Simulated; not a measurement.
# PS2 (doublet): wave-function methods side by side at distance S1–P2 = 6.428 Å, cc-pVDZ

How much of the correlation energy of PS2 (doublet) does each wave-function method recover here?

Computed with an electronic-structure code, Gaussian basis. Level: cc-pVDZ, core rule «outside noble gas», up to 15 orbitals frozen.

To be run: UHF; CCSD(T) on ROHF; CCSD(T) on UHF; BCCD(T) on ROHF; CISD; CCSDT(Q) on UHF; CASSCF and MRCISD+Q, 3 electrons in 3 orbitals; CASSCF and NEVPT2, 3 electrons in 3 orbitals.

40 further runs of the same task are left out: 4 for a known fault of the program, 30 that didn't finish, 6 set aside as unsound or not needed.

## (1) The geometry

The geometry derives from a PBE0/def2-TZVP stationary point (not a proven minimum). One bond is set to the value named and the two fragments are kept rigid.

3 atoms, charge 0, spin multiplicity 2.

Atoms are counted from 1 here; the program's logs count them from 0.

Bond lengths: P2–S3 1.911 Å.

As a file:

```xyz
3

S     0.0000   -1.4525    4.4921
P     0.0000    1.1293   -1.3946
S     0.0000    0.3616   -3.1450
```


## (2) UHF

in.yaml reads:

```yaml
crystal:
  periodic: [false, false, false]
  atoms:
    - {symbol: S, position_ang: [0.000000, -1.452471, 4.492139]}
    - {symbol: P, position_ang: [0.000000, 1.129290, -1.394599]}
    - {symbol: S, position_ang: [0.000000, 0.361612, -3.145001]}
basis:
  gaussian: {orbitals: cc-pVDZ}
magnetization: {spin_polarized: true, initial_magnetization: 1}
hamiltonian: {xc: hf}
output: {orbitals: {seedname: orbitals}}
```

Started as:

```
$ dft run in.yaml --threads 1 --pin off --events-out ev --progress --plain --max-ram 2393MiB
```

What it wrote, shortened:

```text
Functional definition: HF
  name "HF"
  cite "Fock, Z. Phys. 61, 126 (1930) doi:10.1007/BF01340294"
  parent pbe
[...]
578 factors; integrals over basis functions are off by at most 8.9e-4 eV
[...]
mean field -30905.55461175 eV, -1135.7581834447 hartree, gradient 8.5e-6 eV, S^2 2.105682; 6 other end points of the search recorded, 0 dependent functions left out
reference -30905.55461175 eV, -1135.7581834447 hartree; 24, 23 occupied and 30, 31 virtual orbitals, 578 factors
Total energy: -30905.55461175 eV, -1135.7581834447 hartree
```

It took 11 s on 1 thread of Arm Neoverse V1, shared host.

From the report: ⟨S²⟩ of the determinant 2.106 (pure doublet: 0.75). The determinant is far from a pure spin state, so its energy mixes those of several spin states (harmless only where they are near-degenerate, as at dissociation).

## (3) CCSD(T) on ROHF

Edit in.yaml of step 2 so:

```diff
@@ -8,4 +8,3 @@
   gaussian: {orbitals: cc-pVDZ}
-magnetization: {spin_polarized: true, initial_magnetization: 1}
-hamiltonian: {xc: hf}
-output: {orbitals: {seedname: orbitals}}
+magnetization: {spin_polarized: false, initial_magnetization: 1}
+correlation: {method: ccsd_t, electrons: outside_noble_gas}
```

Same command.

What it wrote, shortened:

```text
Functional definition: HF
  name "HF"
  cite "Fock, Z. Phys. 61, 126 (1930) doi:10.1007/BF01340294"
  parent pbe
[...]
578 factors; integrals over basis functions are off by at most 8.9e-4 eV
[...]
mean field -30903.04604288 eV, -1135.6659952389 hartree, gradient 9.8e-11 eV, S^2 0.750000; 24 other end points of the search recorded, 0 dependent functions left out
[...]
determinant -30903.04604288 eV, -1135.6659952389 hartree, with singles and doubles -30913.39239252 eV, -1136.0462165752 hartree
determinant -30903.04555880 eV, -1135.6659774492 hartree, with singles and doubles -30913.39181305 eV, -1136.0461952800 hartree
determinant -30903.04540682 eV, -1135.6659718642 hartree, with singles and doubles -30913.39192857 eV, -1136.0461995253 hartree
determinant -30903.04330847 eV, -1135.6658947512 hartree, with singles and doubles -30913.39029074 eV, -1136.0461393362 hartree
[...]
determinant -30900.94921661 eV, -1135.5889382946 hartree, with singles and doubles -30914.97494613 eV, -1136.1043743476 hartree
determinant -30900.92227848 eV, -1135.5879483367 hartree, with singles and doubles -30914.97695483 eV, -1136.1044481661 hartree
unrestricted determinant -30905.55461175 eV, -1135.7581834447 hartree, S^2 2.1057
15 core orbitals not correlated: weight in the atoms' cores, before any rotation towards them, 1.000 or more for the frozen orbitals, at most 0.000 for the correlated occupied ones
reference -30900.92227848 eV, -1135.5879483367 hartree; 9, 8 occupied and 30, 31 virtual orbitals, 578 factors
second order -12.81521238 eV of doubles, -0.09195930 eV of singles
cycle   1  -14.05467639 eV  change   -4.1e-8 eV  update   1.2e-6
cycle   2  -14.05467659 eV  change   -1.9e-7 eV  update   9.4e-7
perturbative correction -0.49856896 eV, -0.0183220712 hartree
WARN: these amplitudes may be one of several solutions (largest doubles amplitude 0.13, level shift 8.71 eV)
Total energy: -30915.47552403 eV, -1136.1227702460 hartree
```

Wall time 80 s (1 thread of Arm Neoverse V1, shared host).

From the report: correlation -14.5532 eV; T1 0.290; largest double amplitude 0.13. The report flags that the cluster equations may have other roots.

## (4) CCSD(T) on UHF

Edit in.yaml of step 3 so:

```diff
@@ -8,3 +8,3 @@
   gaussian: {orbitals: cc-pVDZ}
-magnetization: {spin_polarized: false, initial_magnetization: 1}
+magnetization: {spin_polarized: true, initial_magnetization: 1}
 correlation: {method: ccsd_t, electrons: outside_noble_gas}
```

Same command.

What it wrote, shortened:

```text
Functional definition: HF
  name "HF"
  cite "Fock, Z. Phys. 61, 126 (1930) doi:10.1007/BF01340294"
  parent pbe
[...]
578 factors; integrals over basis functions are off by at most 8.9e-4 eV
[...]
mean field -30905.55461175 eV, -1135.7581834447 hartree, gradient 7.8e-10 eV, S^2 2.105685; 21 other end points of the search recorded, 0 dependent functions left out
determinant -30905.55461175 eV, -1135.7581834447 hartree, with singles and doubles -30914.98240680 eV, -1136.1046485223 hartree
determinant -30905.55347036 eV, -1135.7581414992 hartree, with singles and doubles -30914.98115422 eV, -1136.1046024907 hartree
determinant -30905.55239391 eV, -1135.7581019405 hartree, with singles and doubles -30914.98017207 eV, -1136.1045663975 hartree
determinant -30905.55153697 eV, -1135.7580704485 hartree, with singles and doubles -30914.97918835 eV, -1136.1045302463 hartree
[...]
determinant -30905.55347036 eV, -1135.7581414992 hartree, with singles and doubles -30914.99068727 eV, -1136.1049528238 hartree
determinant -30905.55239391 eV, -1135.7581019405 hartree, with singles and doubles -30914.98978514 eV, -1136.1049196711 hartree
determinant -30905.55153697 eV, -1135.7580704485 hartree, with singles and doubles -30914.98882836 eV, -1136.1048845102 hartree
determinant -30905.55126031 eV, -1135.7580602815 hartree, with singles and doubles -30914.98848396 eV, -1136.1048718537 hartree
15 core orbitals not correlated: weight in the atoms' cores, before any rotation towards them, 1.000 or more for the frozen orbitals, at most 0.000 for the correlated occupied ones
reference -30905.55461175 eV, -1135.7581834447 hartree; 9, 8 occupied and 30, 31 virtual orbitals, 578 factors
second order -7.87219161 eV of doubles, -0.00000000 eV of singles
cycle   1  -9.43730497 eV  change   -1.9e-6 eV  update   7.2e-6
perturbative correction -0.32751647 eV, -0.0120360081 hartree
Total energy: -30915.31943319 eV, -1136.1170340137 hartree
```

It took 58 s on 1 thread of Arm Neoverse V1, shared host.

From the report: ⟨S²⟩ of the determinant 2.106 (pure doublet: 0.75); correlation -9.7648 eV; T1 0.056; largest double amplitude 0.14. The determinant is far from a pure spin state, so its energy mixes those of several spin states (harmless only where they are near-degenerate, as at dissociation).

## (5) BCCD(T) on ROHF

Edit in.yaml of step 4 so:

```diff
@@ -8,3 +8,3 @@
   gaussian: {orbitals: cc-pVDZ}
-magnetization: {spin_polarized: true, initial_magnetization: 1}
-correlation: {method: ccsd_t, electrons: outside_noble_gas}
+magnetization: {spin_polarized: false, initial_magnetization: 1}
+correlation: {method: bccd_t, electrons: outside_noble_gas}
```

The command is unchanged.

What it wrote, shortened:

```text
Functional definition: HF
  name "HF"
  cite "Fock, Z. Phys. 61, 126 (1930) doi:10.1007/BF01340294"
  parent pbe
[...]
578 factors; integrals over basis functions are off by at most 8.9e-4 eV
[...]
mean field -30903.04604288 eV, -1135.6659952389 hartree, gradient 9.8e-11 eV, S^2 0.750000; 24 other end points of the search recorded, 0 dependent functions left out
[...]
determinant -30903.04604288 eV, -1135.6659952389 hartree, with singles and doubles -30913.39239252 eV, -1136.0462165752 hartree
determinant -30903.04555880 eV, -1135.6659774492 hartree, with singles and doubles -30913.39181305 eV, -1136.0461952800 hartree
determinant -30903.04540682 eV, -1135.6659718642 hartree, with singles and doubles -30913.39192857 eV, -1136.0461995253 hartree
determinant -30903.04330847 eV, -1135.6658947512 hartree, with singles and doubles -30913.39029074 eV, -1136.0461393362 hartree
[...]
determinant -30900.94921661 eV, -1135.5889382946 hartree, with singles and doubles -30914.97494613 eV, -1136.1043743476 hartree
determinant -30900.92227848 eV, -1135.5879483367 hartree, with singles and doubles -30914.97695483 eV, -1136.1044481661 hartree
unrestricted determinant -30905.55461175 eV, -1135.7581834447 hartree, S^2 2.1057
15 core orbitals not correlated: weight in the atoms' cores, before any rotation towards them, 1.000 or more for the frozen orbitals, at most 0.000 for the correlated occupied ones
reference -30900.92227848 eV, -1135.5879483367 hartree; 9, 8 occupied and 30, 31 virtual orbitals, 578 factors
second order -12.81521238 eV of doubles, -0.09195930 eV of singles
cycle   1  -15.06289112 eV  change    -1.0e0 eV  update   2.0e-1
[...]
cycle  23  -14.04805196 eV  change    1.6e-6 eV  update   3.7e-6
perturbative correction -0.37124742 eV, -0.0136430909 hartree
WARN: these amplitudes may be one of several solutions (largest doubles amplitude 0.13, level shift 8.71 eV)
Total energy: -30915.34157786 eV, -1136.1178478151 hartree
```

It took 77 s on 1 thread of Arm Neoverse V1, shared host.

From the report: correlation -14.4193 eV; largest double amplitude 0.13. The report flags that the cluster equations may have other roots.

## (6) CISD

Edit in.yaml of step 5 so:

```diff
@@ -9,2 +9,2 @@
 magnetization: {spin_polarized: false, initial_magnetization: 1}
-correlation: {method: bccd_t, electrons: outside_noble_gas}
+correlation: {active_space: {ras: {orbitals: [8, 1, 30], electrons: 17, max_holes: 2, max_particles: 2}, fixed_orbitals: true}}
```

Same command.

What it wrote, shortened:

```text
Functional definition: HF
  name "HF"
  cite "Fock, Z. Phys. 61, 126 (1930) doi:10.1007/BF01340294"
  parent pbe
[...]
578 factors; integrals over basis functions are off by at most 8.9e-4 eV
[...]
mean field -30903.04604288 eV, -1135.6659952389 hartree, gradient 9.8e-11 eV, S^2 0.750000; 19 other end points of the search recorded, 0 dependent functions left out
reference -30903.04604288 eV, -1135.6659952389 hartree; 24, 23 occupied and 30, 31 virtual orbitals, 578 factors
state -30911.87088313 eV, -1135.9903021363 hartree
Total energy: -30911.87088313 eV, -1135.9903021363 hartree
```

Run time: 33 s. Hardware: 1 thread of Arm Neoverse V1, shared host.

From the report: 77,647 determinants.

## (7) CCSDT(Q) on UHF

in.yaml reads:

```yaml
crystal:
  periodic: [false, false, false]
  atoms:
    - {symbol: S, position_ang: [0.000000, -1.452471, 4.492139]}
    - {symbol: P, position_ang: [0.000000, 1.129290, -1.394599]}
    - {symbol: S, position_ang: [0.000000, 0.361612, -3.145001]}
basis:
  gaussian: {orbitals: cc-pVDZ}
magnetization: {spin_polarized: true, initial_magnetization: 1}
correlation: {method: ccsdt_q, electrons: outside_noble_gas}
```

The command is unchanged.

What it wrote, shortened:

```text
Functional definition: HF
  name "HF"
  cite "Fock, Z. Phys. 61, 126 (1930) doi:10.1007/BF01340294"
  parent pbe
[...]
974 factors; integrals over basis functions are off by at most 1.2e-7 eV
[...]
mean field -30905.55469651 eV, -1135.7581865594 hartree, gradient 6.4e-10 eV, S^2 2.105684; 21 other end points of the search recorded, 0 dependent functions left out
determinant -30905.55469651 eV, -1135.7581865594 hartree, with singles and doubles -30914.98252128 eV, -1136.1046527292 hartree
determinant -30905.55355517 eV, -1135.7581446157 hartree, with singles and doubles -30914.98126982 eV, -1136.1046067390 hartree
determinant -30905.55247844 eV, -1135.7581050467 hartree, with singles and doubles -30914.98028638 eV, -1136.1045705983 hartree
determinant -30905.55162149 eV, -1135.7580735547 hartree, with singles and doubles -30914.97930272 eV, -1136.1045344494 hartree
[...]
determinant -30905.55247844 eV, -1135.7581050467 hartree, with singles and doubles -30914.98990002 eV, -1136.1049238930 hartree
determinant -30905.55162149 eV, -1135.7580735547 hartree, with singles and doubles -30914.98894232 eV, -1136.1048886982 hartree
determinant -30905.55134483 eV, -1135.7580633874 hartree, with singles and doubles -30914.98859766 eV, -1136.1048760319 hartree
15 core orbitals not correlated: weight in the atoms' cores, before any rotation towards them, 1.000 or more for the frozen orbitals, at most 0.000 for the correlated occupied ones
reference -30905.55469651 eV, -1135.7581865594 hartree; 9, 8 occupied and 30, 31 virtual orbitals, 974 factors
second order -7.87221724 eV of doubles, -0.00000000 eV of singles
cycle   1  -8.75210398 eV  change   -8.8e-1 eV  update   1.2e-1
[...]
cycle  36  -9.82432791 eV  change    1.1e-7 eV  update   1.9e-6
perturbative correction -0.03716321 eV, -0.0013657228 hartree
Total energy: -30915.41618763 eV, -1136.1205896737 hartree
```

Run time: 2.9 min. Hardware: 1 thread of Arm Neoverse V1, shared host; peak memory 0.82 GiB.

From the report: ⟨S²⟩ of the determinant 2.106 (pure doublet: 0.75); correlation -9.8615 eV; T1 0.062; largest double amplitude 0.18. The determinant is far from a pure spin state, so its energy mixes those of several spin states (harmless only where they are near-degenerate, as at dissociation).

## (8) CASSCF and MRCISD+Q, 3 electrons in 3 orbitals

Edit in.yaml of step 7 so:

```diff
@@ -8,3 +8,3 @@
   gaussian: {orbitals: cc-pVDZ}
-magnetization: {spin_polarized: true, initial_magnetization: 1}
-correlation: {method: ccsdt_q, electrons: outside_noble_gas}
+magnetization: {spin_polarized: false, initial_magnetization: 1}
+correlation: {method: fic_mrcisd_q, electrons: outside_noble_gas, active_space: {window: {electrons: 3, orbitals: 3}}}
```

The command is unchanged.

What it wrote, shortened:

```text
Functional definition: HF
  name "HF"
  cite "Fock, Z. Phys. 61, 126 (1930) doi:10.1007/BF01340294"
  parent pbe
[...]
578 factors; integrals over basis functions are off by at most 8.9e-4 eV
[...]
mean field -30903.04604288 eV, -1135.6659952389 hartree, gradient 9.6e-6 eV, S^2 0.750000; 18 other end points of the search recorded, 0 dependent functions left out
reference -30903.04555880 eV, -1135.6659774492 hartree; 24, 23 occupied and 30, 31 virtual orbitals, 578 factors
state -30905.21519557 eV, -1135.7457101301 hartree
contracted CI cycle   1: correlation 0.00000000 eV, 0.0000000000 hartree, residual 2.26e1 eV
contracted CI cycle   2: correlation -8.27668309 eV, -0.3041624936 hartree, residual 3.59e0 eV
contracted CI cycle   3: correlation -8.52394389 eV, -0.3132491601 hartree, residual 8.57e-1 eV
contracted CI cycle   4: correlation -8.53853911 eV, -0.3137855245 hartree, residual 2.01e-1 eV
contracted CI cycle   5: correlation -8.53958151 eV, -0.3138238322 hartree, residual 6.13e-2 eV
contracted CI cycle   6: correlation -8.53967831 eV, -0.3138273894 hartree, residual 1.87e-2 eV
contracted CI cycle   7: correlation -8.53968593 eV, -0.3138276694 hartree, residual 4.49e-3 eV
contracted CI cycle   8: correlation -8.53968637 eV, -0.3138276856 hartree, residual 1.24e-3 eV
contracted CI cycle   9: correlation -8.53968641 eV, -0.3138276870 hartree, residual 3.76e-4 eV
state -30905.21519557 eV, -1135.7457101301 hartree; corrected -30915.12108261 eV, -1136.1097447641 hartree
Total energy: -30915.12108261 eV, -1136.1097447641 hartree
```

It took 25 s on 1 thread of Arm Neoverse V1, shared host.

From the report: 5 determinants; active occupations 1.00, 1.00, 1.00.

## (9) CASSCF and NEVPT2, 3 electrons in 3 orbitals

Edit in.yaml of step 8 so:

```diff
@@ -9,2 +9,2 @@
 magnetization: {spin_polarized: false, initial_magnetization: 1}
-correlation: {method: fic_mrcisd_q, electrons: outside_noble_gas, active_space: {window: {electrons: 3, orbitals: 3}}}
+correlation: {method: sc_nevpt2, electrons: outside_noble_gas, active_space: {window: {electrons: 3, orbitals: 3}}}
```

Same command.

What it wrote, shortened:

```text
Functional definition: HF
  name "HF"
  cite "Fock, Z. Phys. 61, 126 (1930) doi:10.1007/BF01340294"
  parent pbe
[...]
578 factors; integrals over basis functions are off by at most 8.9e-4 eV
[...]
mean field -30903.04604288 eV, -1135.6659952389 hartree, gradient 9.6e-6 eV, S^2 0.750000; 18 other end points of the search recorded, 0 dependent functions left out
reference -30903.04555880 eV, -1135.6659774492 hartree; 24, 23 occupied and 30, 31 virtual orbitals, 578 factors
state -30905.21519557 eV, -1135.7457101301 hartree
state -30905.21519557 eV, -1135.7457101301 hartree; corrected -30913.94969535 eV, -1136.0666970766 hartree
Total energy: -30913.94969535 eV, -1136.0666970766 hartree
```

Wall time 25 s (1 thread of Arm Neoverse V1, shared host).

From the report: 5 determinants; active occupations 1.00, 1.00, 1.00.

## (10) Misses and costs

No level here is safe as a reference; UCCSDT(Q) serves as a yardstick only. Rows without a time come out of other runs: HF, MP2 and CCSD of CCSD(T), CCSDT of CCSDT(Q), CASSCF and MRCISD of the multireference runs.

Differences are taken before rounding.

```csv
method,energy from the lowest RHF (meV),from UCCSDT(Q) (meV),time
UHF,-2508.6,+9861.6,
RMP2,-10783.4,+1586.7,
UMP2,-10380.8,+1989.4,
CISD,-8824.8,+3545.3,33 s
RCCSD,-11930.9,+439.2,
UCCSD,-11945.9,+424.3,
RCCSD(T),-12429.5,-59.3,80 s
UCCSD(T),-12273.4,+96.8,58 s
BCCD(T),-12295.5,+74.6,77 s
UCCSDT,-12333.0,+37.2,
UCCSDT(Q),-12370.1,0,2.9 min
CASSCF pair,-2169.2,+10201.0,
NEVPT2 pair,-10903.7,+1466.5,25 s
MRCISD pair,-10708.8,+1661.3,
MRCISD+Q pair,-12075.0,+295.1,25 s
```

Among the levels timed on like hardware and quicker than the yardstick, those that no quicker one beats, quickest first: NEVPT2 pair (25 s, +1466.5 meV); MRCISD+Q pair (25 s, +295.1 meV); UCCSD(T) (58 s, +96.8 meV); BCCD(T) (77 s, +74.6 meV); RCCSD(T) (80 s, -59.3 meV).

Left out of the table: RHF (another determinant or state than the rows shown).

The program flags RCCSD(T), BCCD(T) as in doubt (see the logs), so those rows may rest on another solution; read them beside their warnings.

## (11) Outcome

| quantity | value |
| --- | --- |
| UCCSDT(Q) below the RHF energy | -12.3701 eV |
| RMP2 from UCCSDT(Q) | +1586.7 meV |
| UMP2 from UCCSDT(Q) | +1989.4 meV |
| RCCSD from UCCSDT(Q) | +439.2 meV |
| RCCSD(T) from UCCSDT(Q) | -59.3 meV |
| UCCSD(T) from UCCSDT(Q) | +96.8 meV |
| NEVPT2 pair from UCCSDT(Q) | +1466.5 meV |
| MRCISD+Q pair from UCCSDT(Q) | +295.1 meV |
| T1 diagnostic | 0.290 |

What this shows: RCCSD(T) misses by -59.3 meV, 0.5 % of the correlation energy. CCSD(T) misses by -59.3 meV on the restricted determinant and by +96.8 meV on the unrestricted one; the two need not hold the same state or core. Coupled cluster took another determinant than the lowest Hartree-Fock one. Warnings: spin contamination; coupled cluster took another determinant than the lowest; large T1 diagnostic.
